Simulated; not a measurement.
## BaTiO3, first-principles data

BaTiO$_{3}$:
Space group Pm-3m (No. 221); a = b = c = 3.9702 Å, α = β = γ = 90.00°

| atom | site | symmetry | x | y | z |
|---|---|---|---|---|---|
| Ba | 1b | m-3m | 0.5000 | 0.5000 | 0.5000 |
| Ti | 1a | m-3m | 0.0000 | 0.0000 | 0.0000 |
| O | 3d | 4/mm.m | 0.0000 | 0.0000 | 0.5000 |

Space group Pm-3m (No. 221), cubic perovskite; conventional cell a = b = c = 3.9702 Å, α = β = γ = 90.00°.

Method: plane-wave PAW PBEsol. The cell and atoms are relaxed at this level. Other levels are named where they apply.

### Cell and energy

```json
{
 "volume_per_atom": "12.52 Å³",
 "density": "6.19 g/cm³",
 "Formation energy from the elements (no fitted shifts)": "-3.18 eV/atom"
}
```

### Electronic structure

```json
{
 "band_gap": "1.82 eV (indirect)",
 "valence_band_maximum": "at R",
 "conduction_band_minimum": "at Γ",
 "smallest_direct_gap_on_the_standard_path": "1.89 eV",
 "Electron effective mass, band 1 of 3 at the edge": "7.1 along [100], 0.88 along [110], 0.68 along [111] (mₑ)",
 "Electron effective mass, band 2 of 3 at the edge": "0.39 along [100], 0.64 along [110], 0.53 along [111] (mₑ)",
 "Electron effective mass, band 3 of 3 at the edge": "0.39 along [100], 0.39 along [110], 0.53 along [111] (mₑ)",
 "Electron effective mass with spin–orbit coupling, band 1 of 2 at the edge": "1.1 along [100], 0.75 along [110], 0.62 along [111] (mₑ)",
 "Electron effective mass with spin–orbit coupling, band 2 of 2 at the edge": "0.39 along [100], 0.46 along [110], 0.52 along [111] (mₑ)",
 "HSE06 gap on the PBEsol cell": "3.26 eV",
 "Gap with spin–orbit coupling": "1.80 eV"
}
```

### Mechanics

```json
{
  "Bulk modulus (Birch–Murnaghan fit)": "180 GPa",
  "Pressure derivative B′": "4.5",
  "Elastic constants (relaxed ions, GPa)": "C11 = 319, C12 = 111, C44 = 126",
  "mechanical_stability": "stable (all eigenvalues of C positive)",
  "hill_bulk_and_shear_moduli": "180 and 117 GPa",
  "Young's modulus": "288 GPa",
  "Poisson's ratio": "0.23",
  "debye_temperature_from_the_elastic_constants": "617 K"
}
```

### Dielectric response

```json
{
 "Electronic dielectric constant ε∞ (DFPT)": "6.73",
 "Born charges (a third of the trace)": "Ba +2.78, Ti +7.34, O -3.37 e"
}
```

Measured values beside these (the calculation is for a static lattice, so differences also hold thermal and zero-point effects unless the basis says static lattice):

| quantity | measured | PBEsol | basis and source |
|---|---|---|---|
| gap (eV) | 3.20 | 1.82 (1.80 with spin–orbit coupling); HSE06 3.26 | temperature not stated; as given in Yu-ichiro Matsushita, Kazuma Nakamura, Atsushi Oshiyama, Physical Review B (2011), arXiv:1104.2769 |
| a (Å) | 4.001 | 3.970 | high temperature; as given in Yubo Zhang, Jianwei Sun, John P. Perdew et al., Physical review. B. (2017), arXiv:1702.04817 |
| B₀ (GPa) | 162 | 180 | temperature not stated; as given in Yu-ichiro Matsushita, Kazuma Nakamura, Atsushi Oshiyama, Physical Review B (2011), arXiv:1104.2769 |
| ε∞ | 5.40 | 6.73 | temperature not stated; as given in arXiv:cond-mat/9706294 |

This is a known high-temperature phase of the composition, computed here at zero pressure and temperature. The PBEsol relaxation kept the symmetry of its start; its stability against distortions is not shown here. The run is not spin-polarised. The references are the lowest solids computed at this level, not always the standard phases (solids in place of the gases). Scalar-relativistic: spin–orbit coupling is off unless named, which matters more the heavier the elements.

Potentials: the earlier of the program's two PAW sets. The files were generated under PBE; for other functionals the program regenerates the frozen cores, and for LDA and PBEsol the local potential too.
